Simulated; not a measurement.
# CHAlO (triplet): correlated methods under varied settings at a displaced geometry (v1)

What do other methods and options give for CHAlO (triplet) at this geometry, and how long do they take?

Computed with an electronic-structure code, Gaussian basis. Level: the settings change from run to run.

24 further runs of the same task are left out: 5 that didn't finish, 19 set aside as unsound or not needed. Runs told in other sessions of the task aren't counted.

### Step 1. The geometry

The geometry is a PBE0/def2-TZVP stationary point (not a proven minimum) with its atoms shifted at random (size 0.040 Å).

4 atoms, charge 0, spin multiplicity 3.

Atoms are counted from 1 here; the program's logs count them from 0.

Bond lengths: Al1–C2 1.944 Å, C2–O3 1.340 Å, O3–H4 0.905 Å. Angles: Al1–C2–O3 171.0°, C2–O3–H4 115.2°.

### Step 2. BCCD(T) on UHF/6-31G

Input file in.yaml:

```yaml
crystal:
  periodic: [false, false, false]
  atoms:
    - {symbol: Al, position_ang: [0.002338, -0.164460, 2.242320]}
    - {symbol: C, position_ang: [0.001472, -0.093665, 0.300032]}
    - {symbol: O, position_ang: [0.049471, -0.250448, -1.030229]}
    - {symbol: H, position_ang: [-0.053281, 0.508573, -1.512123]}
basis:
  gaussian: {orbitals: 6-31G}
magnetization: {spin_polarized: true, initial_magnetization: 2}
correlation: {method: bccd_t, electrons: valence}
output: {forces: true}
```

On the command line:

```console
> dft run in.yaml --threads 1 --pin off --events-out ev --progress --plain --max-ram 2393MiB
```

Standard output:

```text
Functional definition: HF
  name "HF"
  cite "Fock, Z. Phys. 61, 126 (1930) doi:10.1007/BF01340294"
  parent pbe
  exchange = exact_x
  correlation = 0
372 factors; integrals over basis functions are off by at most 3.2e-4 eV
mean field evaluation 1: about -9659.9632 eV, gradient 1.4e1 eV
mean field evaluation 2: about -9659.9716 eV, gradient 1.4e1 eV
mean field evaluation 4: about -9661.3066 eV, gradient 2.7e0 eV
mean field evaluation 8: about -9661.4389 eV, gradient 2.1e-1 eV
mean field evaluation 16: about -9661.0378 eV, gradient 6.8e0 eV
mean field evaluation 32: about -9661.4021 eV, gradient 4.5e-1 eV
mean field evaluation 64: about -9659.1382 eV, gradient 4.2e-3 eV
mean field evaluation 96: about -9659.0247 eV, gradient 1.2e-3 eV
mean field evaluation 128: about -9659.5729 eV, gradient 4.6e-3 eV
mean field evaluation 160: about -9658.8749 eV, gradient 6.0e-1 eV
mean field evaluation 192: about -9659.2937 eV, gradient 2.8e-2 eV
mean field -9661.44160637 eV, -355.0514302738 hartree, gradient 1.6e-6 eV, S^2 2.048436; 12 other end points of the search recorded, 0 dependent functions left out
determinant -9661.44160637 eV, -355.0514302738 hartree, with singles and doubles -9667.51167536 eV, -355.2745011948 hartree
determinant -9659.57293459 eV, -354.9827578524 hartree, with singles and doubles -9665.95951214 eV, -355.2174602485 hartree
determinant -9659.29376104 eV, -354.9724984136 hartree, with singles and doubles -9666.24435226 eV, -355.2279279297 hartree
determinant -9659.13818872 eV, -354.9667812365 hartree, with singles and doubles -9665.73293172 eV, -355.2091335718 hartree
determinant -9659.02470784 eV, -354.9626108909 hartree, with singles and doubles -9665.42462920 eV, -355.1978036628 hartree
determinant -9658.20229106 eV, -354.9323876319 hartree, with singles and doubles -9663.96999258 eV, -355.1443467533 hartree
determinant -9657.97994279 eV, -354.9242164836 hartree, with singles and doubles -9664.09919317 eV, -355.1490947874 hartree
7 core orbitals not correlated: weight in the atoms' cores, before any rotation towards them, 1.000 or more for the frozen orbitals, at most 0.000 for the correlated occupied ones
reference -9661.44160637 eV, -355.0514302738 hartree; 8, 6 occupied and 18, 20 virtual orbitals, 372 factors
second order -5.35710253 eV of doubles, -0.00000000 eV of singles
cycle   1  -6.04193967 eV  change    2.8e-2 eV  update   1.5e-2
cycle   2  -6.04026939 eV  change    1.7e-3 eV  update   5.1e-3
cycle   3  -6.03911751 eV  change    1.2e-3 eV  update   3.0e-3
cycle   4  -6.03708509 eV  change    2.0e-3 eV  update   1.7e-3
cycle   5  -6.03802123 eV  change   -9.4e-4 eV  update   9.8e-4
cycle   6  -6.03830509 eV  change   -2.8e-4 eV  update   4.3e-4
cycle   7  -6.03823271 eV  change    7.2e-5 eV  update   1.8e-4
cycle   8  -6.03825512 eV  change   -2.2e-5 eV  update   9.6e-5
cycle   9  -6.03826087 eV  change   -5.8e-6 eV  update   5.2e-5
cycle  10  -6.03826040 eV  change    4.7e-7 eV  update   2.4e-5
cycle  11  -6.03826583 eV  change   -5.4e-6 eV  update   1.1e-5
cycle  12  -6.03826766 eV  change   -1.8e-6 eV  update   5.9e-6
cycle  13  -6.03826630 eV  change    1.4e-6 eV  update   3.2e-6
cycle  14  -6.03826624 eV  change    5.4e-8 eV  update   1.9e-6
cycle  15  -6.03826562 eV  change    6.2e-7 eV  update   1.2e-6
cycle  16  -6.03826598 eV  change   -3.6e-7 eV  update   8.6e-7
cycle  17  -6.03826606 eV  change   -8.2e-8 eV  update   6.4e-7
cycle  18  -6.03826602 eV  change    4.0e-8 eV  update   3.7e-7
cycle  19  -6.03826606 eV  change   -3.3e-8 eV  update   1.9e-7
perturbative correction -0.18724683 eV, -0.0068811940 hartree
the calculation of the forces begins
Total energy: -9667.66711926 eV, -355.2802136525 hartree
Atom 0 at     0.002338    -0.164460     2.242320 Å, force     0.004464    -0.058789     0.782924 eV/Å
Atom 1 at     0.001472    -0.093665     0.300032 Å, force    -0.029873     0.075358     0.448536 eV/Å
Atom 2 at     0.049471    -0.250448    -1.030229 Å, force     0.533291    -3.801864     1.474527 eV/Å
Atom 3 at    -0.053281     0.508573    -1.512123 Å, force    -0.507882     3.785295    -2.705987 eV/Å
Dipole moment:    -0.043867     0.343385    -0.320075 e Å
```

It took 1.6 s on 1 thread of AMD EPYC 9R45, shared host.

From the report: ⟨S²⟩ of the determinant 2.048 (pure triplet: 2.00); correlation -6.2255 eV; largest double amplitude 0.09.

### Step 3. MP2 on UHF/6-31G*

in.yaml: that of step 2 with these lines changed.

```diff
@@ -8,5 +8,5 @@
 basis:
-  gaussian: {orbitals: 6-31G}
+  gaussian: {orbitals: "6-31G*"}
 magnetization: {spin_polarized: true, initial_magnetization: 2}
-correlation: {method: bccd_t, electrons: valence}
+correlation: {method: mp2, electrons: all}
 output: {forces: true}
```

Launched as before.

Standard output:

```text
Functional definition: HF
  name "HF"
  cite "Fock, Z. Phys. 61, 126 (1930) doi:10.1007/BF01340294"
  parent pbe
  exchange = exact_x
  correlation = 0
466 factors; integrals over basis functions are off by at most 1.5e-3 eV
mean field evaluation 1: about -9661.2741 eV, gradient 1.6e1 eV
mean field evaluation 2: about -9661.2994 eV, gradient 1.6e1 eV
mean field evaluation 4: about -9662.7919 eV, gradient 2.9e0 eV
mean field evaluation 8: about -9662.9190 eV, gradient 2.4e-1 eV
mean field evaluation 16: about -9662.9227 eV, gradient 5.0e-6 eV
mean field evaluation 32: about -9662.7373 eV, gradient 1.2e0 eV
mean field -9662.92273207 eV, -355.1058606394 hartree, gradient 5.0e-6 eV, S^2 2.056782; 6 other end points of the search recorded, 0 dependent functions left out
reference -9662.92273207 eV, -355.1058606394 hartree; 15, 13 occupied and 36, 38 virtual orbitals, 466 factors
second order -8.69631404 eV of doubles, -0.00000000 eV of singles
the calculation of the forces begins
Total energy: -9671.61904612 eV, -355.4254442859 hartree
Atom 0 at     0.002338    -0.164460     2.242320 Å, force    -0.025095     0.106188    -0.262321 eV/Å
Atom 1 at     0.001472    -0.093665     0.300032 Å, force     0.066909    -0.165653    -0.679938 eV/Å
Atom 2 at     0.049471    -0.250448    -1.030229 Å, force     0.489534    -3.813150     3.063263 eV/Å
Atom 3 at    -0.053281     0.508573    -1.512123 Å, force    -0.531349     3.872614    -2.121005 eV/Å
Dipole moment:    -0.031177     0.274282    -0.438165 e Å
```

Run time: 0.54 s. Hardware: 1 thread of AMD EPYC 9R45, shared host.

From the report: ⟨S²⟩ of the determinant 2.057 (pure triplet: 2.00).

### Step 4. MP2 on UHF/cc-pVDZ

in.yaml: that of step 3 with these lines changed.

```diff
@@ -8,5 +8,6 @@
 basis:
-  gaussian: {orbitals: "6-31G*"}
+  gaussian: {orbitals: cc-pVDZ, point_charges: [{charge: 0.50, position_ang: [4.588, 0.366, -0.363]}]}
 magnetization: {spin_polarized: true, initial_magnetization: 2}
-correlation: {method: mp2, electrons: all}
+correlation: {method: mp2, electrons: outside_noble_gas}
+accuracy: high
 output: {forces: true}
```

Same command.

Standard output:

```text
Functional definition: HF
  name "HF"
  cite "Fock, Z. Phys. 61, 126 (1930) doi:10.1007/BF01340294"
  parent pbe
  exchange = exact_x
  correlation = 0
1040 factors; integrals over basis functions are off by at most 3.2e-9 eV
mean field evaluation 1: about -9662.0409 eV, gradient 1.6e1 eV
mean field evaluation 2: about -9662.0453 eV, gradient 1.6e1 eV
mean field evaluation 4: about -9663.5974 eV, gradient 2.8e0 eV
mean field evaluation 8: about -9663.7188 eV, gradient 2.3e-1 eV
mean field evaluation 16: about -9663.7235 eV, gradient 3.7e-8 eV
mean field evaluation 32: about -9662.4752 eV, gradient 5.0e0 eV
mean field -9663.72354828 eV, -355.1352900920 hartree, gradient 3.7e-8 eV, S^2 2.065145; 6 other end points of the search recorded, 0 dependent functions left out
7 core orbitals not correlated: weight in the atoms' cores, before any rotation towards them, 1.000 or more for the frozen orbitals, at most 0.000 for the correlated occupied ones
reference -9663.72354828 eV, -355.1352900920 hartree; 8, 6 occupied and 36, 38 virtual orbitals, 1040 factors
second order -8.55640048 eV of doubles, -0.00000000 eV of singles
the calculation of the forces begins
Total energy: -9672.27994875 eV, -355.4497320098 hartree
Atom 0 at     0.002338    -0.164460     2.242320 Å, force    -0.066917     0.106981     0.396709 eV/Å
Atom 1 at     0.001472    -0.093665     0.300032 Å, force     0.179658    -0.108079    -1.286340 eV/Å
Atom 2 at     0.049471    -0.250448    -1.030229 Å, force     0.535411    -3.754402     2.804955 eV/Å
Atom 3 at    -0.053281     0.508573    -1.512123 Å, force    -0.634198     3.773128    -1.931798 eV/Å
Dipole moment:    -0.129600     0.233623    -0.396200 e Å
```

It took 1.1 s on 1 thread of AMD EPYC 9R45, shared host.

From the report: ⟨S²⟩ of the determinant 2.065 (pure triplet: 2.00).

### Step 5. CCSDT on UHF/6-31G

Input file in.yaml:

```yaml
crystal:
  periodic: [false, false, false]
  atoms:
    - {symbol: Al, position_ang: [0.002338, -0.164460, 2.242320]}
    - {symbol: C, position_ang: [0.001472, -0.093665, 0.300032]}
    - {symbol: O, position_ang: [0.049471, -0.250448, -1.030229]}
    - {symbol: H, position_ang: [-0.053281, 0.508573, -1.512123]}
basis:
  gaussian: {orbitals: 6-31G}
magnetization: {spin_polarized: true, initial_magnetization: 2}
correlation: {method: ccsdt, electrons: all}
scf: {lower_state_search: full}
```

Same command.

Standard output:

```text
Functional definition: HF
  name "HF"
  cite "Fock, Z. Phys. 61, 126 (1930) doi:10.1007/BF01340294"
  parent pbe
  exchange = exact_x
  correlation = 0
663 factors; integrals over basis functions are off by at most 1.8e-7 eV
mean field evaluation 1: about -9659.9630 eV, gradient 1.4e1 eV
mean field evaluation 2: about -9659.9718 eV, gradient 1.4e1 eV
mean field evaluation 4: about -9661.3069 eV, gradient 2.7e0 eV
mean field evaluation 8: about -9661.4392 eV, gradient 2.1e-1 eV
mean field evaluation 16: about -9661.0378 eV, gradient 6.8e0 eV
mean field evaluation 32: about -9661.4064 eV, gradient 4.5e-1 eV
mean field evaluation 64: about -9659.5732 eV, gradient 1.0e-2 eV
mean field evaluation 96: about -9659.1384 eV, gradient 1.3e-2 eV
mean field evaluation 128: about -9659.0250 eV, gradient 4.9e-3 eV
mean field evaluation 160: about -9659.5729 eV, gradient 5.6e-2 eV
mean field evaluation 192: about -9657.1547 eV, gradient 1.6e1 eV
mean field evaluation 224: about -9659.1988 eV, gradient 1.1e0 eV
mean field -9661.44187642 eV, -355.0514401979 hartree, gradient 1.8e-6 eV, S^2 2.048438; 13 other end points of the search recorded, 0 dependent functions left out
determinant -9661.44187642 eV, -355.0514401979 hartree, with singles and doubles -9667.66046227 eV, -355.2799690130 hartree
determinant -9659.57320921 eV, -354.9827679444 hartree, with singles and doubles -9666.10291252 eV, -355.2227301152 hartree
determinant -9659.29402136 eV, -354.9725079802 hartree, with singles and doubles -9666.38887526 eV, -355.2332390520 hartree
determinant -9659.13846285 eV, -354.9667913106 hartree, with singles and doubles -9665.87720346 eV, -355.2144354604 hartree
determinant -9659.02498172 eV, -354.9626209559 hartree, with singles and doubles -9665.56761549 eV, -355.2030583121 hartree
determinant -9658.20257457 eV, -354.9323980506 hartree, with singles and doubles -9664.11446894 eV, -355.1496561615 hartree
determinant -9657.98020568 eV, -354.9242261446 hartree, with singles and doubles -9664.24615775 eV, -355.1544956361 hartree
reference -9661.44187642 eV, -355.0514401979 hartree; 15, 13 occupied and 18, 20 virtual orbitals, 663 factors
second order -5.51807588 eV of doubles, -0.00000000 eV of singles
cycle   1  -5.79105197 eV  change   -2.7e-1 eV  update   1.1e-1
cycle   2  -6.15761815 eV  change   -3.7e-1 eV  update   5.1e-2
cycle   3  -6.38152918 eV  change   -2.2e-1 eV  update   3.8e-2
cycle   4  -6.39218688 eV  change   -1.1e-2 eV  update   1.6e-2
cycle   5  -6.39154803 eV  change    6.4e-4 eV  update   1.1e-2
cycle   6  -6.39941905 eV  change   -7.9e-3 eV  update   4.5e-3
cycle   7  -6.40244234 eV  change   -3.0e-3 eV  update   2.5e-3
cycle   8  -6.40198322 eV  change    4.6e-4 eV  update   1.4e-3
cycle   9  -6.40167092 eV  change    3.1e-4 eV  update   9.3e-4
cycle  10  -6.40231048 eV  change   -6.4e-4 eV  update   6.8e-4
cycle  11  -6.40211173 eV  change    2.0e-4 eV  update   5.2e-4
cycle  12  -6.40214976 eV  change   -3.8e-5 eV  update   4.1e-4
cycle  13  -6.40229187 eV  change   -1.4e-4 eV  update   3.1e-4
cycle  14  -6.40220545 eV  change    8.6e-5 eV  update   2.2e-4
cycle  15  -6.40218866 eV  change    1.7e-5 eV  update   1.3e-4
cycle  16  -6.40231306 eV  change   -1.2e-4 eV  update   9.0e-5
cycle  17  -6.40236679 eV  change   -5.4e-5 eV  update   5.9e-5
cycle  18  -6.40238802 eV  change   -2.1e-5 eV  update   3.9e-5
cycle  19  -6.40240398 eV  change   -1.6e-5 eV  update   2.6e-5
cycle  20  -6.40241153 eV  change   -7.6e-6 eV  update   1.8e-5
cycle  21  -6.40241038 eV  change    1.2e-6 eV  update   1.2e-5
cycle  22  -6.40240509 eV  change    5.3e-6 eV  update   8.0e-6
cycle  23  -6.40240514 eV  change   -4.8e-8 eV  update   5.5e-6
cycle  24  -6.40240494 eV  change    2.0e-7 eV  update   3.9e-6
cycle  25  -6.40240370 eV  change    1.2e-6 eV  update   2.6e-6
Total energy: -9667.84428012 eV, -355.2867241941 hartree
```

Wall time 34 s (1 thread of AMD EPYC 9R45, shared host); peak memory 0.69 GiB.

From the report: ⟨S²⟩ of the determinant 2.048 (pure triplet: 2.00); correlation -6.4024 eV; T1 0.023; largest double amplitude 0.10.

### Step 6. CISD/cc-pVDZ

in.yaml: that of step 5 with these lines changed.

```diff
@@ -8,5 +8,4 @@
 basis:
-  gaussian: {orbitals: 6-31G}
-magnetization: {spin_polarized: true, initial_magnetization: 2}
-correlation: {method: ccsdt, electrons: all}
-scf: {lower_state_search: full}
+  gaussian: {orbitals: cc-pVDZ}
+magnetization: {spin_polarized: false, initial_magnetization: 2}
+correlation: {active_space: {ras: {orbitals: [13, 2, 36], electrons: 28, max_holes: 2, max_particles: 2}, fixed_orbitals: true}}
```

Same command.

Standard output:

```text
Functional definition: HF
  name "HF"
  cite "Fock, Z. Phys. 61, 126 (1930) doi:10.1007/BF01340294"
  parent pbe
  exchange = exact_x
  correlation = 0
486 factors; integrals over basis functions are off by at most 1.3e-3 eV
mean field evaluation 1: about -9661.9824 eV, gradient 2.2e1 eV
mean field evaluation 2: about -9661.9859 eV, gradient 2.2e1 eV
mean field evaluation 4: about -9663.4195 eV, gradient 3.9e0 eV
mean field evaluation 8: about -9663.4958 eV, gradient 1.8e-1 eV
mean field evaluation 16: about -9661.3227 eV, gradient 3.0e-2 eV
mean field evaluation 32: about -9663.3329 eV, gradient 3.1e0 eV
mean field -9663.49616252 eV, -355.1269338196 hartree, gradient 1.4e-6 eV, S^2 2.000000; 4 other end points of the search recorded, 0 dependent functions left out
reference -9663.49616252 eV, -355.1269338196 hartree; 15, 13 occupied and 36, 38 virtual orbitals, 486 factors
state -9672.40416271 eV, -355.4542967885 hartree
Total energy: -9672.40416271 eV, -355.4542967885 hartree
```

It took 54 s on 1 thread of AMD EPYC 9R45, shared host; peak memory 0.5 GiB.

From the report: 1,826,397 determinants.

### Step 7. The runs in one table

```tsv
level	correlated	functions	energy (eV)	time
BCCD(T) on UHF/6-31G	valence	33	-9667.6671	1.6 s
MP2 on UHF/6-31G*	all	51	-9671.6190	0.54 s
MP2 on UHF/cc-pVDZ (beside a point charge)	outside noble gas	51	-9672.2799	1.1 s
CCSDT on UHF/6-31G	all	33	-9667.8443	34 s
CISD/cc-pVDZ	all	51	-9672.4042	54 s
```

### Step 8. Outcome

| quantity | value |
| --- | --- |
| runs | 5 |
| quickest | MP2 on UHF/6-31G*, 0.54 s |
| slowest | CISD/cc-pVDZ, 54 s |

In words: Total energies in different bases, with other cores or another treatment of relativity can't be set against each other. CISD/cc-pVDZ took 99 times as long as MP2 on UHF/6-31G*; the jobs differ in more than the method.
